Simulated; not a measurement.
# SiF+ (quintet): correlated methods under varied settings

What do other methods and options give for SiF+ (quintet) at this geometry, and how long do they take?

The runs use an electronic-structure code, Gaussian basis; the settings change from run to run.

19 further runs of the same task are left out: 6 for a known fault of the program, 7 that didn't finish, 6 set aside as unsound or not needed.

## 1. The geometry

The geometry is a PBE0/def2-TZVP stationary point (not a proven minimum) of the parent state, kept for this charge and spin.

2 atoms, charge 1, spin multiplicity 5.

Atoms are counted from 1 here; the program's logs count them from 0.

Bond lengths: Si1–F2 1.555 Å.

## 2. CASSCF(10,8)/def2-SVP

in.yaml reads:

```yaml
crystal:
  periodic: [false, false, false]
  atoms:
    - {symbol: Si, position_ang: [0.000000, 0.000000, 0.000000]}
    - {symbol: F, position_ang: [0.000000, 0.000000, 1.554800]}
basis:
  gaussian: {orbitals: def2-SVP}
total_charge: 1
magnetization: {spin_polarized: false, initial_magnetization: 4}
correlation: {active_space: {window: {electrons: 10, orbitals: 8}}}
scf: {lower_state_search: full}
```

Command:

```bash
$ dft run in.yaml --threads 1 --pin off --events-out ev --progress --plain --max-ram 2393MiB
```

Standard output:

```text
Functional definition: HF
  name "HF"
  cite "Fock, Z. Phys. 61, 126 (1930) doi:10.1007/BF01340294"
  parent pbe
  exchange = exact_x
  correlation = 0
294 factors; integrals over basis functions are off by at most 6.2e-4 eV
mean field evaluation 1: about -10544.7627 eV, gradient 1.7e1 eV
mean field evaluation 2: about -10544.7631 eV, gradient 1.7e1 eV
mean field evaluation 4: about -10545.9002 eV, gradient 1.3e0 eV
mean field evaluation 8: about -10545.9048 eV, gradient 9.7e-5 eV
mean field evaluation 16: about -10545.9048 eV, gradient 2.3e-6 eV
mean field evaluation 32: about -10504.1444 eV, gradient 1.1e2 eV
mean field evaluation 64: about -10515.7089 eV, gradient 5.2e1 eV
mean field evaluation 96: about -10513.1676 eV, gradient 1.0e2 eV
mean field -10545.90478845 eV, -387.5548527046 hartree, gradient 2.7e-6 eV, S^2 6.000000; 7 other end points of the search recorded, 0 dependent functions left out
reference -10545.90478845 eV, -387.5548527046 hartree; 13, 9 occupied and 19, 23 virtual orbitals, 294 factors
state -10546.34142954 eV, -387.5708989685 hartree
Total energy: -10546.34142954 eV, -387.5708989685 hartree
```

Run time: 3.5 s. Hardware: 1 thread of Intel Xeon at 2.50GHz, shared host.

From the report: 448 determinants; active occupations 2.00, 2.00, 1.99, 1.00, 1.00, 1.00, 1.00, 0.01.

## 3. CCSD on UHF/6-31G*

in.yaml reads:

```yaml
crystal:
  periodic: [false, false, false]
  atoms:
    - {symbol: Si, position_ang: [0.000000, 0.000000, 0.000000]}
    - {symbol: F, position_ang: [0.000000, 0.000000, 1.554800]}
basis:
  gaussian: {orbitals: "6-31G*", fitting: {mean_field: def2-universal-jkfit}}
total_charge: 1
magnetization: {spin_polarized: true, initial_magnetization: 4}
correlation: {method: ccsd, electrons: valence, diis_vectors: 1}
scf: {lower_state_search: off}
```

Launched as before.

Standard output (excerpt; [...] marks lines left out):

```text
Functional definition: HF
  name "HF"
  cite "Fock, Z. Phys. 61, 126 (1930) doi:10.1007/BF01340294"
  parent pbe
[...]
205 factors; integrals over basis functions are off by at most 3.9e-2 eV
[...]
mean field -10550.65338786 eV, -387.7293605142 hartree, gradient 1.1e-6 eV, S^2 6.003705; 0 other end points of the search recorded, 0 dependent functions left out
6 core orbitals not correlated: weight in the atoms' cores, before any rotation towards them, 1.000 or more for the frozen orbitals, at most 0.000 for the correlated occupied ones
reference -10550.65338786 eV, -387.7293605142 hartree; 7, 3 occupied and 21, 25 virtual orbitals, 205 factors
second order -3.72367870 eV of doubles, -0.00000000 eV of singles
cycle   1  -3.99400505 eV  change   -2.7e-1 eV  update   4.0e-2
[...]
cycle  14  -4.12669282 eV  change   -7.3e-6 eV  update   1.2e-5
Total energy: -10554.78008068 eV, -387.8810136780 hartree
Checks for a lower state left out: stability, starts, cluster_reference, orbital_swaps, neighbouring_geometries, increment
```

Wall time 0.97 s (1 thread of Intel Xeon at 2.50GHz, shared host).

From the report: ⟨S²⟩ of the determinant 6.004 (pure quintet: 6.00); correlation -4.1267 eV; T1 0.009; largest double amplitude 0.05.

## 4. MRCISD+Q(4,6)/6-31G*

in.yaml reads:

```yaml
crystal:
  periodic: [false, false, false]
  atoms:
    - {symbol: Si, position_ang: [0.000000, 0.000000, 0.000000]}
    - {symbol: F, position_ang: [0.000000, 0.000000, 1.554800]}
basis:
  gaussian: {orbitals: "6-31G*"}
total_charge: 1
magnetization: {spin_polarized: false, initial_magnetization: 4}
correlation: {method: fic_mrcisd_q, electrons: valence, active_space: {window: {electrons: 4, orbitals: 6}}}
accuracy: high
```

The command is unchanged.

Standard output (excerpt; [...] marks lines left out):

```text
Functional definition: HF
  name "HF"
  cite "Fock, Z. Phys. 61, 126 (1930) doi:10.1007/BF01340294"
  parent pbe
[...]
563 factors; integrals over basis functions are off by at most 3.6e-9 eV
[...]
mean field -10550.54855518 eV, -387.7255079844 hartree, gradient 2.2e-8 eV, S^2 6.000000; 2 other end points of the search recorded, 0 dependent functions left out
reference -10550.54855518 eV, -387.7255079844 hartree; 13, 9 occupied and 21, 25 virtual orbitals, 563 factors
state -10550.65962538 eV, -387.7295897388 hartree
contracted CI cycle   1: correlation 0.00000000 eV, 0.0000000000 hartree, residual 2.25e1 eV
contracted CI cycle   2: correlation -3.91390134 eV, -0.1438332215 hartree, residual 2.55e0 eV
contracted CI cycle   3: correlation -4.00289243 eV, -0.1471035837 hartree, residual 7.05e-1 eV
[...]
contracted CI cycle   6: correlation -4.01097168 eV, -0.1474004906 hartree, residual 3.28e-2 eV
contracted CI cycle   7: correlation -4.01099470 eV, -0.1474013364 hartree, residual 1.41e-2 eV
contracted CI cycle   8: correlation -4.01099776 eV, -0.1474014489 hartree, residual 4.46e-3 eV
contracted CI cycle   9: correlation -4.01099804 eV, -0.1474014593 hartree, residual 1.29e-3 eV
contracted CI cycle  10: correlation -4.01099807 eV, -0.1474014602 hartree, residual 3.80e-4 eV
contracted CI cycle  11: correlation -4.01099807 eV, -0.1474014602 hartree, residual 1.15e-4 eV
contracted CI cycle  12: correlation -4.01099807 eV, -0.1474014603 hartree, residual 2.90e-5 eV
contracted CI cycle  13: correlation -4.01099807 eV, -0.1474014603 hartree, residual 7.75e-6 eV
contracted CI cycle  14: correlation -4.01099807 eV, -0.1474014603 hartree, residual 2.13e-6 eV
state -10550.65962538 eV, -387.7295897388 hartree; corrected -10554.82817981 eV, -387.8827812884 hartree
Total energy: -10554.82817981 eV, -387.8827812884 hartree
```

It took 11 s on 1 thread of Intel Xeon at 2.50GHz, shared host.

From the report: 6 determinants; active occupations 1.00, 1.00, 1.00, 1.00, 0.00, 0.00.

## 5. MRCISD+Q(relaxed)(8,6)/STO-3G

in.yaml reads:

```yaml
crystal:
  periodic: [false, false, false]
  atoms:
    - {symbol: Si, position_ang: [0.000000, 0.000000, 0.000000]}
    - {symbol: F, position_ang: [0.000000, 0.000000, 1.554800]}
basis:
  gaussian: {orbitals: STO-3G}
total_charge: 1
magnetization: {spin_polarized: false, initial_magnetization: 4}
correlation: {method: fic_mrcisd_q_relaxed, electrons: all, active_space: {window: {electrons: 8, orbitals: 6}, states: [{multiplicity: 5, weights: [1, 1, 1]}], root: 0}}
```

The command is unchanged.

Standard output (excerpt; [...] marks lines left out):

```text
Functional definition: HF
  name "HF"
  cite "Fock, Z. Phys. 61, 126 (1930) doi:10.1007/BF01340294"
  parent pbe
[...]
223 factors; integrals over basis functions are off by at most 5.6e-8 eV
[...]
mean field -10425.91628763 eV, -383.1453566307 hartree, gradient 2.3e-6 eV, S^2 6.000000; 2 other end points of the search recorded, 0 dependent functions left out
reference -10425.91628763 eV, -383.1453566307 hartree; 13, 9 occupied and 1, 5 virtual orbitals, 223 factors
state -10425.91872559 eV, -383.1454462237 hartree
state -10425.91872559 eV, -383.1454462237 hartree
state -10423.71895679 eV, -383.0646062114 hartree
contracted CI cycle   1: correlation 0.00000000 eV, 0.0000000000 hartree, residual 4.79e0 eV
contracted CI cycle   2: correlation -0.24034701 eV, -0.0088325897 hartree, residual 1.10e0 eV
[...]
state -10425.91872559 eV, -383.1454462237 hartree; corrected -10426.17849138 eV, -383.1549924405 hartree
contracted CI cycle   1: correlation 0.00000000 eV, 0.0000000000 hartree, residual 4.45e0 eV
contracted CI cycle   2: correlation -0.16176734 eV, -0.0059448402 hartree, residual 7.00e-1 eV
contracted CI cycle   3: correlation -0.17051632 eV, -0.0062663591 hartree, residual 2.25e-1 eV
contracted CI cycle   4: correlation -0.17271168 eV, -0.0063470373 hartree, residual 1.80e-1 eV
contracted CI cycle   5: correlation -0.17340514 eV, -0.0063725215 hartree, residual 7.18e-2 eV
contracted CI cycle   6: correlation -0.17347171 eV, -0.0063749677 hartree, residual 1.77e-2 eV
contracted CI cycle   7: correlation -0.17347590 eV, -0.0063751218 hartree, residual 5.00e-3 eV
contracted CI cycle   8: correlation -0.17347624 eV, -0.0063751343 hartree, residual 1.45e-3 eV
state -10423.71895679 eV, -383.0646062114 hartree; corrected -10423.89329526 eV, -383.0710130323 hartree
Total energy: -10426.17849138 eV, -383.1549924405 hartree
```

It took 3.3 s on 1 thread of Intel Xeon at 2.50GHz, shared host.

From the report: 4 determinants; active occupations (of the averaged states) 1.67, 1.67, 1.67, 1.00, 1.00, 1.00.

## 6. MP2 on ROHF/def2-SVPD

in.yaml reads:

```yaml
crystal:
  periodic: [false, false, false]
  atoms:
    - {symbol: Si, position_ang: [0.000000, 0.000000, 0.000000]}
    - {symbol: F, position_ang: [0.000000, 0.000000, 1.554800]}
basis:
  gaussian: {orbitals: def2-SVPD}
total_charge: 1
magnetization: {spin_polarized: false, initial_magnetization: 4}
correlation: {method: mp2, electrons: valence}
```

Same command.

Standard output:

```text
Functional definition: HF
  name "HF"
  cite "Fock, Z. Phys. 61, 126 (1930) doi:10.1007/BF01340294"
  parent pbe
  exchange = exact_x
  correlation = 0
451 factors; integrals over basis functions are off by at most 9.0e-4 eV
mean field evaluation 1: about -10544.7605 eV, gradient 1.9e1 eV
mean field evaluation 2: about -10544.7624 eV, gradient 1.9e1 eV
mean field evaluation 4: about -10546.1010 eV, gradient 1.5e0 eV
mean field evaluation 8: about -10546.1073 eV, gradient 1.6e-4 eV
mean field evaluation 16: about -10546.1073 eV, gradient 5.1e-7 eV
mean field -10546.10729412 eV, -387.5622946506 hartree, gradient 7.7e-7 eV, S^2 6.000000; 2 other end points of the search recorded, 0 dependent functions left out
6 core orbitals not correlated: weight in the atoms' cores, before any rotation towards them, 1.000 or more for the frozen orbitals, at most 0.000 for the correlated occupied ones
reference -10546.10729412 eV, -387.5622946506 hartree; 7, 3 occupied and 34, 38 virtual orbitals, 451 factors
second order -4.37426597 eV of doubles, -0.08934906 eV of singles
Total energy: -10550.57090914 eV, -387.7263294772 hartree
```

It took 1.7 s on 1 thread of Intel Xeon at 2.50GHz, shared host.

## 7. CCSD(T) on ROHF/cc-pVTZ

in.yaml reads:

```yaml
crystal:
  periodic: [false, false, false]
  atoms:
    - {symbol: Si, position_ang: [0.000000, 0.000000, 0.000000]}
    - {symbol: F, position_ang: [0.000000, 0.000000, 1.554800]}
basis:
  gaussian: {orbitals: cc-pVTZ}
total_charge: 1
magnetization: {spin_polarized: false, initial_magnetization: 4}
correlation: {method: ccsd_t, electrons: outside_noble_gas}
scf: {omitted_lower_state_checks: [cluster_reference]}
```

Same command.

Standard output (excerpt; [...] marks lines left out):

```text
Functional definition: HF
  name "HF"
  cite "Fock, Z. Phys. 61, 126 (1930) doi:10.1007/BF01340294"
  parent pbe
[...]
395 factors; integrals over basis functions are off by at most 1.1e-3 eV
[...]
mean field -10552.37089229 eV, -387.7924776378 hartree, gradient 2.8e-6 eV, S^2 6.000000; 2 other end points of the search recorded, 0 dependent functions left out
6 core orbitals not correlated: weight in the atoms' cores, before any rotation towards them, 1.000 or more for the frozen orbitals, at most 0.000 for the correlated occupied ones
reference -10552.37089229 eV, -387.7924776378 hartree; 7, 3 occupied and 51, 55 virtual orbitals, 395 factors
second order -5.98004617 eV of doubles, -0.10447859 eV of singles
cycle   1  -6.41163905 eV  change   -3.3e-1 eV  update   4.1e-2
[...]
cycle  11  -6.56247349 eV  change   -3.7e-6 eV  update   5.1e-6
perturbative correction -0.13215868 eV, -0.0048567418 hartree
Total energy: -10559.06552445 eV, -388.0385008320 hartree
Checks for a lower state left out: cluster_reference
```

Run time: 4.4 s. Hardware: 1 thread of Intel Xeon at 2.50GHz, shared host.

From the report: correlation -6.6946 eV; T1 0.012; largest double amplitude 0.07.

## 8. HF/def2-SVPD

in.yaml reads:

```yaml
crystal:
  periodic: [false, false, false]
  atoms:
    - {symbol: Si, position_ang: [0.000000, 0.000000, 0.000000]}
    - {symbol: F, position_ang: [0.000000, 0.000000, 1.554800]}
basis:
  gaussian: {orbitals: def2-SVPD}
total_charge: 1
magnetization: {spin_polarized: true, initial_magnetization: 4}
hamiltonian: {xc: hf, pseudopotentials: {relativity: scalar}}
output: {orbitals: {seedname: orbitals}}
```

Launched as before.

Standard output:

```text
Functional definition: HF
  name "HF"
  cite "Fock, Z. Phys. 61, 126 (1930) doi:10.1007/BF01340294"
  parent pbe
  exchange = exact_x
  correlation = 0
451 factors; integrals over basis functions are off by at most 9.0e-4 eV
mean field evaluation 1: about -10561.7178 eV, gradient 1.6e1 eV
mean field evaluation 2: about -10561.7204 eV, gradient 1.6e1 eV
mean field evaluation 4: about -10563.2258 eV, gradient 2.3e0 eV
mean field evaluation 8: about -10563.2792 eV, gradient 1.9e-4 eV
mean field evaluation 16: about -10563.2792 eV, gradient 2.3e-5 eV
mean field -10563.27915543 eV, -388.1933489143 hartree, gradient 2.3e-5 eV, S^2 6.004038; 0 other end points of the search recorded, 0 dependent functions left out
reference -10563.27915543 eV, -388.1933489143 hartree; 13, 9 occupied and 34, 38 virtual orbitals, 451 factors
Total energy: -10563.27915543 eV, -388.1933489143 hartree
Relativity: scalar
```

It took 1.3 s on 1 thread of Intel Xeon at 2.50GHz, shared host.

From the report: ⟨S²⟩ of the determinant 6.004 (pure quintet: 6.00).

## 9. BCCD on ROHF/6-31++G**

in.yaml reads:

```yaml
crystal:
  periodic: [false, false, false]
  atoms:
    - {symbol: Si, position_ang: [0.000000, 0.000000, 0.000000]}
    - {symbol: F, position_ang: [0.000000, 0.000000, 1.554800]}
basis:
  gaussian: {orbitals: "6-31++G**"}
total_charge: 1
magnetization: {spin_polarized: false, initial_magnetization: 4}
correlation: {method: bccd, electrons: outside_noble_gas}
scf: {lower_state_search: light}
```

Launched as before.

Standard output (excerpt; [...] marks lines left out):

```text
Functional definition: HF
  name "HF"
  cite "Fock, Z. Phys. 61, 126 (1930) doi:10.1007/BF01340294"
  parent pbe
[...]
341 factors; integrals over basis functions are off by at most 9.4e-4 eV
[...]
mean field -10550.63152304 eV, -387.7285569966 hartree, gradient 9.8e-7 eV, S^2 6.000000; 3 other end points of the search recorded, 0 dependent functions left out
determinant -10550.63152304 eV, -387.7285569966 hartree, with singles and doubles -10554.86743096 eV, -387.8842237417 hartree
determinant -10548.56074468 eV, -387.6524572957 hartree, with singles and doubles -10552.79655264 eV, -387.8081203672 hartree
6 core orbitals not correlated: weight in the atoms' cores, before any rotation towards them, 1.000 or more for the frozen orbitals, at most 0.000 for the correlated occupied ones
reference -10550.63152304 eV, -387.7285569966 hartree; 7, 3 occupied and 29, 33 virtual orbitals, 341 factors
second order -3.78898808 eV of doubles, -0.07495803 eV of singles
cycle   1  -4.25254930 eV  change   -1.5e-1 eV  update   1.7e-2
[...]
cycle  10  -4.26906944 eV  change    7.2e-7 eV  update   6.0e-6
Total energy: -10554.90059248 eV, -387.8854424050 hartree
```

Wall time 4.7 s (1 thread of Intel Xeon at 2.50GHz, shared host).

From the report: correlation -4.2691 eV; largest double amplitude 0.05.

## 10. BCCD on ROHF/def2-SVPD

in.yaml reads:

```yaml
crystal:
  periodic: [false, false, false]
  atoms:
    - {symbol: Si, position_ang: [0.000000, 0.000000, 0.000000]}
    - {symbol: F, position_ang: [0.000000, 0.000000, 1.554800]}
basis:
  gaussian: {orbitals: def2-SVPD}
total_charge: 1
magnetization: {spin_polarized: false, initial_magnetization: 4}
correlation: {method: bccd, electrons: valence}
```

The command is unchanged.

Standard output (excerpt; [...] marks lines left out):

```text
Functional definition: HF
  name "HF"
  cite "Fock, Z. Phys. 61, 126 (1930) doi:10.1007/BF01340294"
  parent pbe
[...]
451 factors; integrals over basis functions are off by at most 9.0e-4 eV
[...]
mean field -10546.10729412 eV, -387.5622946506 hartree, gradient 7.7e-7 eV, S^2 6.000000; 3 other end points of the search recorded, 0 dependent functions left out
determinant -10546.10729412 eV, -387.5622946506 hartree, with singles and doubles -10551.02152173 eV, -387.7428891842 hartree
determinant -10544.08359383 eV, -387.4879250368 hartree, with singles and doubles -10548.99734492 eV, -387.6685020586 hartree
6 core orbitals not correlated: weight in the atoms' cores, before any rotation towards them, 1.000 or more for the frozen orbitals, at most 0.000 for the correlated occupied ones
reference -10546.10729412 eV, -387.5622946506 hartree; 7, 3 occupied and 34, 38 virtual orbitals, 451 factors
second order -4.37426597 eV of doubles, -0.08934906 eV of singles
cycle   1  -4.91949441 eV  change   -1.4e-1 eV  update   1.6e-2
[...]
cycle   9  -4.93102766 eV  change   -8.1e-6 eV  update   1.1e-5
Total energy: -10551.03832178 eV, -387.7435065748 hartree
```

Wall time 5.5 s (1 thread of Intel Xeon at 2.50GHz, shared host).

From the report: correlation -4.9310 eV; largest double amplitude 0.05.

## 11. The runs in one table

Where basis and cores are those of an earlier UCCSDT(Q)/cc-pVTZ run (-10559.0844 eV), and the state is the same kind, the miss against it is given.

```csv
level,correlated,functions,energy (eV),from UCCSDT(Q) (meV),time
"CASSCF(10,8)/def2-SVP",,32,-10546.3414,,3.5 s
CCSD on UHF/6-31G*,valence,34,-10554.7801,,0.97 s
"MRCISD+Q(4,6)/6-31G*",valence,34,-10554.8282,,11 s
"MRCISD+Q(relaxed)(8,6)/STO-3G (lowest root of an average)",all,14,-10426.1785,,3.3 s
MP2 on ROHF/def2-SVPD,valence,47,-10550.5709,,1.7 s
CCSD(T) on ROHF/cc-pVTZ,outside noble gas,64,-10559.0655,18.8,4.4 s
HF/def2-SVPD (relativity set),,47,-10563.2792,,1.3 s
BCCD on ROHF/6-31++G**,outside noble gas,42,-10554.9006,,4.7 s
BCCD on ROHF/def2-SVPD,valence,47,-10551.0383,,5.5 s
```

## 12. Results

| quantity | value |
| --- | --- |
| runs | 9 |
| quickest | CCSD on UHF/6-31G*, 0.97 s |
| slowest | MRCISD+Q(4,6)/6-31G*, 11 s |

**Reading.** Total energies in different bases, with other cores or another treatment of relativity can't be set against each other. MRCISD+Q(4,6)/6-31G* took 11 times as long as CCSD on UHF/6-31G*; the jobs differ in more than the method.
